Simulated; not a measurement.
We consider PtS (P4₂/mmc, No. 131), described by r²SCAN (plane waves, PAW).

Run with plane-wave cutoff 500 eV, 12×12×8 k mesh (along the axes of the cell as run), Fermi–Dirac smearing 0.05 eV, scalar-relativistic PAW data made under PBE.

Computed at the level's own relaxed cell.

Question: Give the computed equilibrium volume per atom, lattice constant a, c axis length and band gap.

Answer: 
* **equilibrium volume per atom**: 18.67 Å³/atom
* **lattice constant a**: 3.495 Å
* **c axis length**: 6.111 Å
* **band gap**: 0.79 eV (on the SCF k mesh)

Measured, for comparison: band gap 0.8 eV (room temperature, no zero-point or thermal correction; as tabulated in Setten et al. (2017), arXiv:1709.07349).

Spin–orbit coupling is not included.

Computed values are for the static lattice.
